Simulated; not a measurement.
# BH₄ (doublet): the correlation ladder at distance B1–H4 along a hydrogen transfer = 1.568 Å, cc-pVDZ

Aim: climb from Hartree-Fock through coupled cluster and multireference methods for BH₄ (doublet) at one geometry and basis, and see what each rung misses.

Method: cc-pVDZ, core rule «outside noble gas», up to 1 orbitals frozen; program: unnamed code, Gaussian basis.

The runs, in order: UHF; CCSD(T) on ROHF; CCSD(T) on UHF; BCCD(T) on ROHF; CISD; CCSDT(Q) on ROHF; CCSDT(Q) on UHF; CCSDTQ on ROHF; CCSDTQ on UHF; CASSCF and MRCISD+Q, 3 electrons in 3 orbitals; CASSCF and NEVPT2, 3 electrons in 3 orbitals; CASSCF and MRCISD+Q, 7 electrons in 8 orbitals; CASSCF and NEVPT4(SD), 7 electrons in 8 orbitals; CASSCF and NEVPT2, 7 electrons in 8 orbitals; Full CI.

6 further runs of the same task are left out: 6 for a known fault of the program.

## Step 1: What is computed

The geometry derives from fragments relaxed apart (PBE0/def2-TZVP) and kept rigid, so it is no stationary point. A hydrogen atom is moved between rigid fragments.

5 atoms, charge 0, spin multiplicity 2.

Atoms are counted from 1 here; the program's logs count them from 0.

Bond lengths: B1–H2 1.193 Å, B1–H3 1.193 Å. Angles: H2–B1–H3 120.0°.

In the tables R marks a restricted open-shell determinant and U an unrestricted one; 'valence' is the active space of 7 electrons in 8 orbitals; 'pair' is the active space of 3 electrons in 3 orbitals; energies count from the table's Hartree-Fock row.

## Step 2: UHF

in.yaml reads:

```yaml
crystal:
  periodic: [false, false, false]
  atoms:
    - {symbol: B, position_ang: [-0.192691, 0.000000, 0.000000]}
    - {symbol: H, position_ang: [-0.789424, 1.033571, 0.000000]}
    - {symbol: H, position_ang: [-0.789424, -1.033571, 0.000000]}
    - {symbol: H, position_ang: [1.375309, 0.000000, 0.000000]}
    - {symbol: H, position_ang: [2.270309, 0.000000, 0.000000]}
basis:
  gaussian: {orbitals: cc-pVDZ}
magnetization: {spin_polarized: true, initial_magnetization: 1}
hamiltonian: {xc: hf}
output: {orbitals: {seedname: orbitals}}
```

Launch:

```bash
$ dft run in.yaml --threads 1 --pin off --events-out ev --progress --plain --max-ram 2816MiB --backend cpu
```

What it wrote:

```text
Functional definition: HF
  name "HF"
  cite "Fock, Z. Phys. 61, 126 (1930) doi:10.1007/BF01340294"
  parent pbe
  exchange = exact_x
  correlation = 0
303 factors; integrals over basis functions are off by at most 1.1e-3 eV
mean field evaluation 1: about -729.8906 eV, gradient 8.0e0 eV
mean field evaluation 2: about -729.8903 eV, gradient 8.0e0 eV
mean field evaluation 4: about -730.7034 eV, gradient 9.8e-1 eV
mean field evaluation 8: about -730.7229 eV, gradient 2.1e-3 eV
mean field evaluation 16: about -730.5877 eV, gradient 9.4e-1 eV
mean field -730.72285413 eV, -26.8535695876 hartree, gradient 1.3e-5 eV, S^2 0.780033; 0 other end points of the search recorded, 0 dependent functions left out
reference -730.72285413 eV, -26.8535695876 hartree; 5, 4 occupied and 29, 30 virtual orbitals, 303 factors
Total energy: -730.72285413 eV, -26.8535695876 hartree
```

Wall time 0.25 s (1 thread of AMD EPYC 7R13, shared host).

From the report: ⟨S²⟩ of the determinant 0.780 (pure doublet: 0.75).

## Step 3: CCSD(T) on ROHF

Changes to in.yaml since step 2:

```diff
@@ -10,4 +10,4 @@
   gaussian: {orbitals: cc-pVDZ}
-magnetization: {spin_polarized: true, initial_magnetization: 1}
-hamiltonian: {xc: hf}
-output: {orbitals: {seedname: orbitals}}
+magnetization: {spin_polarized: false, initial_magnetization: 1}
+correlation: {method: ccsd_t, electrons: outside_noble_gas}
+output: {forces: true}
```

Same command.

What it wrote, cut to the lines that bear on the results:

```text
Functional definition: HF
  name "HF"
  cite "Fock, Z. Phys. 61, 126 (1930) doi:10.1007/BF01340294"
  parent pbe
[...]
303 factors; integrals over basis functions are off by at most 1.1e-3 eV
[...]
mean field -730.50010713 eV, -26.8453837864 hartree, gradient 2.0e-6 eV, S^2 0.750000; 3 other end points of the search recorded, 0 dependent functions left out
determinant -730.50010713 eV, -26.8453837864 hartree, with singles and doubles -734.24506142 eV, -26.9830083179 hartree
determinant -729.31578018 eV, -26.8018605738 hartree, with singles and doubles -733.17688162 eV, -26.9437534343 hartree
1 core orbitals not correlated: weight in the atoms' cores, before any rotation towards them, 1.000 or more for the frozen orbitals, at most 0.000 for the correlated occupied ones
reference -730.50010713 eV, -26.8453837864 hartree; 4, 3 occupied and 29, 30 virtual orbitals, 303 factors
second order -2.84909691 eV of doubles, -0.10663371 eV of singles
cycle   1  -3.74499241 eV  change   -3.8e-5 eV  update   2.3e-4
[...]
cycle   7  -3.74501249 eV  change   -3.1e-7 eV  update   3.1e-7
perturbative correction -0.05708588 eV, -0.0020978674 hartree
[...]
Total energy: -734.30220550 eV, -26.9851083243 hartree
Atom 0 at    -0.192691     0.000000     0.000000 Å, force    -0.167797    -0.000000     0.000000 eV/Å
Atom 1 at    -0.789424     1.033571     0.000000 Å, force     0.006240     0.479966    -0.000000 eV/Å
Atom 2 at    -0.789424    -1.033571     0.000000 Å, force     0.006240    -0.479966     0.000000 eV/Å
Atom 3 at     1.375309     0.000000     0.000000 Å, force     0.168734     0.000000    -0.000000 eV/Å
Atom 4 at     2.270309     0.000000     0.000000 Å, force    -0.013417     0.000000    -0.000000 eV/Å
Dipole moment:    -0.152759    -0.000000    -0.000000 e Å
```

It took 1.3 s on 1 thread of AMD EPYC 7R13, shared host.

From the report: correlation -3.8021 eV; T1 0.023; largest double amplitude 0.05.

## Step 4: CCSD(T) on UHF

Changes to in.yaml since step 3:

```diff
@@ -10,3 +10,3 @@
   gaussian: {orbitals: cc-pVDZ}
-magnetization: {spin_polarized: false, initial_magnetization: 1}
+magnetization: {spin_polarized: true, initial_magnetization: 1}
 correlation: {method: ccsd_t, electrons: outside_noble_gas}
```

Same command.

What it wrote, cut to the lines that bear on the results:

```text
Functional definition: HF
  name "HF"
  cite "Fock, Z. Phys. 61, 126 (1930) doi:10.1007/BF01340294"
  parent pbe
[...]
303 factors; integrals over basis functions are off by at most 1.1e-3 eV
[...]
mean field -730.72285413 eV, -26.8535695876 hartree, gradient 1.4e-6 eV, S^2 0.780033; 4 other end points of the search recorded, 0 dependent functions left out
determinant -730.72285413 eV, -26.8535695876 hartree, with singles and doubles -734.24781212 eV, -26.9831094043 hartree
determinant -729.43376498 eV, -26.8061964351 hartree, with singles and doubles -733.17851260 eV, -26.9438133718 hartree
1 core orbitals not correlated: weight in the atoms' cores, before any rotation towards them, 1.000 or more for the frozen orbitals, at most 0.000 for the correlated occupied ones
reference -730.72285413 eV, -26.8535695876 hartree; 4, 3 occupied and 29, 30 virtual orbitals, 303 factors
second order -2.72055725 eV of doubles, -0.00000000 eV of singles
cycle   1  -3.52498706 eV  change   -2.9e-5 eV  update   1.1e-4
[...]
cycle   6  -3.52500951 eV  change   -2.2e-6 eV  update   6.9e-7
perturbative correction -0.05375864 eV, -0.0019755934 hartree
[...]
Total energy: -734.30162228 eV, -26.9850868913 hartree
Atom 0 at    -0.192691     0.000000     0.000000 Å, force    -0.168841     0.000000     0.000000 eV/Å
Atom 1 at    -0.789424     1.033571     0.000000 Å, force     0.006835     0.479444     0.000000 eV/Å
Atom 2 at    -0.789424    -1.033571     0.000000 Å, force     0.006835    -0.479444    -0.000000 eV/Å
Atom 3 at     1.375309     0.000000     0.000000 Å, force     0.170253    -0.000000     0.000000 eV/Å
Atom 4 at     2.270309     0.000000     0.000000 Å, force    -0.015083     0.000000    -0.000000 eV/Å
Dipole moment:    -0.152962     0.000000    -0.000000 e Å
```

Run time: 1.2 s. Hardware: 1 thread of AMD EPYC 7R13, shared host.

From the report: ⟨S²⟩ of the determinant 0.780 (pure doublet: 0.75); correlation -3.5788 eV; T1 0.014; largest double amplitude 0.04.

## Step 5: BCCD(T) on ROHF

Changes to in.yaml since step 4:

```diff
@@ -10,4 +10,3 @@
   gaussian: {orbitals: cc-pVDZ}
-magnetization: {spin_polarized: true, initial_magnetization: 1}
-correlation: {method: ccsd_t, electrons: outside_noble_gas}
-output: {forces: true}
+magnetization: {spin_polarized: false, initial_magnetization: 1}
+correlation: {method: bccd_t, electrons: outside_noble_gas}
```

Same command.

What it wrote, cut to the lines that bear on the results:

```text
Functional definition: HF
  name "HF"
  cite "Fock, Z. Phys. 61, 126 (1930) doi:10.1007/BF01340294"
  parent pbe
[...]
303 factors; integrals over basis functions are off by at most 1.1e-3 eV
[...]
mean field -730.50010713 eV, -26.8453837864 hartree, gradient 2.0e-6 eV, S^2 0.750000; 3 other end points of the search recorded, 0 dependent functions left out
determinant -730.50010713 eV, -26.8453837864 hartree, with singles and doubles -734.24506142 eV, -26.9830083179 hartree
determinant -729.31578018 eV, -26.8018605738 hartree, with singles and doubles -733.17688162 eV, -26.9437534343 hartree
1 core orbitals not correlated: weight in the atoms' cores, before any rotation towards them, 1.000 or more for the frozen orbitals, at most 0.000 for the correlated occupied ones
reference -730.50010713 eV, -26.8453837864 hartree; 4, 3 occupied and 29, 30 virtual orbitals, 303 factors
second order -2.84909691 eV of doubles, -0.10663371 eV of singles
cycle   1  -3.74879246 eV  change   -3.8e-3 eV  update   4.4e-3
[...]
cycle   8  -3.74555054 eV  change   -3.9e-6 eV  update   3.4e-6
perturbative correction -0.05608023 eV, -0.0020609105 hartree
Total energy: -734.30173790 eV, -26.9850911403 hartree
```

Run time: 1 s. Hardware: 1 thread of AMD EPYC 7R13, shared host.

From the report: correlation -3.8016 eV; largest double amplitude 0.04.

## Step 6: CISD

Changes to in.yaml since step 5:

```diff
@@ -11,2 +11,2 @@
 magnetization: {spin_polarized: false, initial_magnetization: 1}
-correlation: {method: bccd_t, electrons: outside_noble_gas}
+correlation: {active_space: {ras: {orbitals: [3, 1, 29], electrons: 7, max_holes: 2, max_particles: 2}, fixed_orbitals: true}}
```

Same command.

What it wrote:

```text
Functional definition: HF
  name "HF"
  cite "Fock, Z. Phys. 61, 126 (1930) doi:10.1007/BF01340294"
  parent pbe
  exchange = exact_x
  correlation = 0
303 factors; integrals over basis functions are off by at most 1.1e-3 eV
mean field evaluation 1: about -729.8698 eV, gradient 9.3e0 eV
mean field evaluation 2: about -729.8695 eV, gradient 9.3e0 eV
mean field evaluation 4: about -730.4965 eV, gradient 6.0e-1 eV
mean field evaluation 8: about -730.5001 eV, gradient 8.9e-4 eV
mean field evaluation 16: about -730.3842 eV, gradient 1.6e0 eV
mean field -730.50010713 eV, -26.8453837864 hartree, gradient 2.0e-6 eV, S^2 0.750000; 2 other end points of the search recorded, 0 dependent functions left out
reference -730.50010713 eV, -26.8453837864 hartree; 5, 4 occupied and 29, 30 virtual orbitals, 303 factors
state -734.09299017 eV, -26.9774198025 hartree
Total energy: -734.09299017 eV, -26.9774198025 hartree
```

Wall time 0.82 s (1 thread of AMD EPYC 7R13, shared host).

From the report: 6,194 determinants.

## Step 7: CCSDT(Q) on ROHF

Changes to in.yaml since step 6:

```diff
@@ -11,2 +11,2 @@
 magnetization: {spin_polarized: false, initial_magnetization: 1}
-correlation: {active_space: {ras: {orbitals: [3, 1, 29], electrons: 7, max_holes: 2, max_particles: 2}, fixed_orbitals: true}}
+correlation: {method: ccsdt_q, electrons: outside_noble_gas}
```

Same command.

What it wrote, cut to the lines that bear on the results:

```text
Functional definition: HF
  name "HF"
  cite "Fock, Z. Phys. 61, 126 (1930) doi:10.1007/BF01340294"
  parent pbe
[...]
597 factors; integrals over basis functions are off by at most 1.9e-7 eV
[...]
mean field -730.50010792 eV, -26.8453838152 hartree, gradient 2.0e-6 eV, S^2 0.750000; 3 other end points of the search recorded, 0 dependent functions left out
determinant -730.50010792 eV, -26.8453838152 hartree, with singles and doubles -734.24504728 eV, -26.9830077982 hartree
determinant -729.31578220 eV, -26.8018606479 hartree, with singles and doubles -733.17686993 eV, -26.9437530047 hartree
1 core orbitals not correlated: weight in the atoms' cores, before any rotation towards them, 1.000 or more for the frozen orbitals, at most 0.000 for the correlated occupied ones
reference -730.50010792 eV, -26.8453838152 hartree; 4, 3 occupied and 29, 30 virtual orbitals, 597 factors
second order -2.84911425 eV of doubles, -0.10663379 eV of singles
cycle   1  -3.52855571 eV  change   -5.7e-1 eV  update   5.6e-2
[...]
cycle  12  -3.81656259 eV  change    1.3e-7 eV  update   8.2e-7
perturbative correction -0.00140244 eV, -0.0000515386 hartree
Total energy: -734.31807294 eV, -26.9856914419 hartree
```

Run time: 4.8 s. Hardware: 1 thread of AMD EPYC 7R13, shared host.

From the report: correlation -3.8180 eV; T1 0.023; largest double amplitude 0.05.

## Step 8: CCSDT(Q) on UHF

Changes to in.yaml since step 7:

```diff
@@ -10,3 +10,3 @@
   gaussian: {orbitals: cc-pVDZ}
-magnetization: {spin_polarized: false, initial_magnetization: 1}
+magnetization: {spin_polarized: true, initial_magnetization: 1}
 correlation: {method: ccsdt_q, electrons: outside_noble_gas}
```

Launched as before.

What it wrote, cut to the lines that bear on the results:

```text
Functional definition: HF
  name "HF"
  cite "Fock, Z. Phys. 61, 126 (1930) doi:10.1007/BF01340294"
  parent pbe
[...]
597 factors; integrals over basis functions are off by at most 1.9e-7 eV
[...]
mean field -730.72285489 eV, -26.8535696155 hartree, gradient 1.4e-6 eV, S^2 0.780033; 4 other end points of the search recorded, 0 dependent functions left out
determinant -730.72285489 eV, -26.8535696155 hartree, with singles and doubles -734.24779782 eV, -26.9831088787 hartree
determinant -729.43376706 eV, -26.8061965116 hartree, with singles and doubles -733.17850097 eV, -26.9438129443 hartree
1 core orbitals not correlated: weight in the atoms' cores, before any rotation towards them, 1.000 or more for the frozen orbitals, at most 0.000 for the correlated occupied ones
reference -730.72285489 eV, -26.8535696155 hartree; 4, 3 occupied and 29, 30 virtual orbitals, 597 factors
second order -2.72057373 eV of doubles, -0.00000000 eV of singles
cycle   1  -3.28265274 eV  change   -5.6e-1 eV  update   5.6e-2
[...]
cycle  15  -3.59394389 eV  change    1.6e-7 eV  update   1.0e-7
perturbative correction -0.00138124 eV, -0.0000507597 hartree
Total energy: -734.31818002 eV, -26.9856953771 hartree
```

Wall time 5 s (1 thread of AMD EPYC 7R13, shared host).

From the report: ⟨S²⟩ of the determinant 0.780 (pure doublet: 0.75); correlation -3.5953 eV; T1 0.014; largest double amplitude 0.05.

## Step 9: CCSDTQ on ROHF

Changes to in.yaml since step 8:

```diff
@@ -10,3 +10,3 @@
   gaussian: {orbitals: cc-pVDZ}
-magnetization: {spin_polarized: true, initial_magnetization: 1}
-correlation: {method: ccsdt_q, electrons: outside_noble_gas}
+magnetization: {spin_polarized: false, initial_magnetization: 1}
+correlation: {method: ccsdtq, electrons: outside_noble_gas}
```

Launch:

```bash
$ dft run in.yaml --threads 2 --pin off --events-out ev --progress --plain --max-ram 16896MiB --backend cuda --devices 0, --max-vram 18GiB
```

What it wrote, cut to the lines that bear on the results:

```text
Functional definition: HF
  name "HF"
  cite "Fock, Z. Phys. 61, 126 (1930) doi:10.1007/BF01340294"
  parent pbe
[...]
597 factors; integrals over basis functions are off by at most 1.9e-7 eV
[...]
mean field -730.50010792 eV, -26.8453838152 hartree, gradient 2.0e-6 eV, S^2 0.750000; 3 other end points of the search recorded, 0 dependent functions left out
determinant -730.50010792 eV, -26.8453838152 hartree, with singles and doubles -734.24504671 eV, -26.9830077774 hartree
determinant -729.31578220 eV, -26.8018606479 hartree, with singles and doubles -733.17686949 eV, -26.9437529886 hartree
1 core orbitals not correlated: weight in the atoms' cores, before any rotation towards them, 1.000 or more for the frozen orbitals, at most 0.000 for the correlated occupied ones
reference -730.50010792 eV, -26.8453838152 hartree; 4, 3 occupied and 29, 30 virtual orbitals, 597 factors
second order -2.84911425 eV of doubles, -0.10663379 eV of singles
cycle   1  -3.52855686 eV  change   -5.7e-1 eV  update   5.6e-2
[...]
cycle  13  -3.81824303 eV  change   -6.9e-7 eV  update   7.0e-7
Total energy: -734.31835094 eV, -26.9857016583 hartree
```

Run time: 10 s. Hardware: 1 × H100 (card shared with other runs) with 2 threads of AMD EPYC 7R13, shared host; peak host memory 0.85 GiB.

From the report: correlation -3.8182 eV; T1 0.023; largest double amplitude 0.05.

## Step 10: CCSDTQ on UHF

Changes to in.yaml since step 9:

```diff
@@ -10,3 +10,3 @@
   gaussian: {orbitals: cc-pVDZ}
-magnetization: {spin_polarized: false, initial_magnetization: 1}
+magnetization: {spin_polarized: true, initial_magnetization: 1}
 correlation: {method: ccsdtq, electrons: outside_noble_gas}
```

Launched as before.

What it wrote, cut to the lines that bear on the results:

```text
Functional definition: HF
  name "HF"
  cite "Fock, Z. Phys. 61, 126 (1930) doi:10.1007/BF01340294"
  parent pbe
[...]
597 factors; integrals over basis functions are off by at most 1.9e-7 eV
[...]
mean field -730.72285489 eV, -26.8535696155 hartree, gradient 1.4e-6 eV, S^2 0.780033; 4 other end points of the search recorded, 0 dependent functions left out
determinant -730.72285489 eV, -26.8535696155 hartree, with singles and doubles -734.24779724 eV, -26.9831088575 hartree
determinant -729.43376706 eV, -26.8061965116 hartree, with singles and doubles -733.17850035 eV, -26.9438129217 hartree
1 core orbitals not correlated: weight in the atoms' cores, before any rotation towards them, 1.000 or more for the frozen orbitals, at most 0.000 for the correlated occupied ones
reference -730.72285489 eV, -26.8535696155 hartree; 4, 3 occupied and 29, 30 virtual orbitals, 597 factors
second order -2.72057373 eV of doubles, -0.00000000 eV of singles
cycle   1  -3.28265380 eV  change   -5.6e-1 eV  update   5.6e-2
[...]
cycle  15  -3.59561409 eV  change    4.2e-7 eV  update   2.0e-7
Total energy: -734.31846898 eV, -26.9857059962 hartree
```

Wall time 14 s (1 × H100 (card shared with other runs) with 2 threads of AMD EPYC 7R13, shared host); peak host memory 0.85 GiB.

From the report: ⟨S²⟩ of the determinant 0.780 (pure doublet: 0.75); correlation -3.5956 eV; T1 0.014; largest double amplitude 0.05.

## Step 11: CASSCF and MRCISD+Q, 3 electrons in 3 orbitals

Changes to in.yaml since step 10:

```diff
@@ -10,3 +10,3 @@
   gaussian: {orbitals: cc-pVDZ}
-magnetization: {spin_polarized: true, initial_magnetization: 1}
-correlation: {method: ccsdtq, electrons: outside_noble_gas}
+magnetization: {spin_polarized: false, initial_magnetization: 1}
+correlation: {method: fic_mrcisd_q, electrons: outside_noble_gas, active_space: {window: {electrons: 3, orbitals: 3}}}
```

Launch:

```bash
$ dft run in.yaml --threads 1 --pin off --events-out ev --progress --plain --max-ram 2816MiB --backend cpu
```

What it wrote, cut to the lines that bear on the results:

```text
Functional definition: HF
  name "HF"
  cite "Fock, Z. Phys. 61, 126 (1930) doi:10.1007/BF01340294"
  parent pbe
[...]
303 factors; integrals over basis functions are off by at most 1.1e-3 eV
[...]
mean field -730.50010713 eV, -26.8453837864 hartree, gradient 2.0e-6 eV, S^2 0.750000; 2 other end points of the search recorded, 0 dependent functions left out
reference -730.50010713 eV, -26.8453837864 hartree; 5, 4 occupied and 29, 30 virtual orbitals, 303 factors
state -731.17476471 eV, -26.8701769949 hartree
contracted CI cycle   1: correlation 0.00000000 eV, 0.0000000000 hartree, residual 1.38e1 eV
contracted CI cycle   2: correlation -2.90148819 eV, -0.1066277243 hartree, residual 2.19e0 eV
contracted CI cycle   3: correlation -2.97664219 eV, -0.1093895827 hartree, residual 5.04e-1 eV
contracted CI cycle   4: correlation -2.98116468 eV, -0.1095557813 hartree, residual 1.42e-1 eV
[...]
contracted CI cycle   5: correlation -3.26042143 eV, -0.1198182774 hartree, residual 6.84e-2 eV
contracted CI cycle   6: correlation -3.26051304 eV, -0.1198216442 hartree, residual 3.15e-2 eV
contracted CI cycle   7: correlation -3.26053024 eV, -0.1198222763 hartree, residual 1.16e-2 eV
contracted CI cycle   8: correlation -3.26053282 eV, -0.1198223711 hartree, residual 4.30e-3 eV
contracted CI cycle   9: correlation -3.26053322 eV, -0.1198223856 hartree, residual 1.91e-3 eV
contracted CI cycle  10: correlation -3.26053330 eV, -0.1198223886 hartree, residual 8.44e-4 eV
state -730.86200158 eV, -26.8586831620 hartree; corrected -734.34202881 eV, -26.9865718039 hartree
state -730.86200158 eV, -26.8586831620 hartree; corrected -734.34202881 eV, -26.9865718039 hartree
the orbitals are reached from a further start. From the first start the search ends at -731.17476454 eV, -26.8701769889 hartree
WARN: the results are in doubt because another end's mean lies 0.313 eV lower, and its corrected mean 0.017 eV higher
Total energy: -734.34202881 eV, -26.9865718039 hartree
In doubt: another end's mean lies 0.313 eV lower, and its corrected mean 0.017 eV higher
```

Run time: 0.7 s. Hardware: 1 thread of AMD EPYC 7R13, shared host.

From the report: 9 determinants; active occupations 1.98, 1.00, 0.02. The program marks this result as in doubt; its last lines say why.

## Step 12: CASSCF and NEVPT2, 3 electrons in 3 orbitals

Changes to in.yaml since step 11:

```diff
@@ -11,2 +11,2 @@
 magnetization: {spin_polarized: false, initial_magnetization: 1}
-correlation: {method: fic_mrcisd_q, electrons: outside_noble_gas, active_space: {window: {electrons: 3, orbitals: 3}}}
+correlation: {method: sc_nevpt2, electrons: outside_noble_gas, active_space: {window: {electrons: 3, orbitals: 3}}}
```

Same command.

What it wrote, cut to the lines that bear on the results:

```text
Functional definition: HF
  name "HF"
  cite "Fock, Z. Phys. 61, 126 (1930) doi:10.1007/BF01340294"
  parent pbe
[...]
303 factors; integrals over basis functions are off by at most 1.1e-3 eV
[...]
mean field -730.50010713 eV, -26.8453837864 hartree, gradient 2.0e-6 eV, S^2 0.750000; 2 other end points of the search recorded, 0 dependent functions left out
reference -730.50010713 eV, -26.8453837864 hartree; 5, 4 occupied and 29, 30 virtual orbitals, 303 factors
state -731.17476471 eV, -26.8701769949 hartree
state -731.17476471 eV, -26.8701769949 hartree; corrected -733.53996483 eV, -26.9570964963 hartree
state -730.86200158 eV, -26.8586831620 hartree
state -730.86200158 eV, -26.8586831620 hartree; corrected -733.46511138 eV, -26.9543456826 hartree
state -731.17476471 eV, -26.8701769949 hartree; corrected -733.53996483 eV, -26.9570964963 hartree
Total energy: -733.53996483 eV, -26.9570964963 hartree
```

Run time: 0.46 s. Hardware: 1 thread of AMD EPYC 7R13, shared host.

From the report: 9 determinants; active occupations 1.97, 1.00, 0.03.

[end of part 1 of 2]
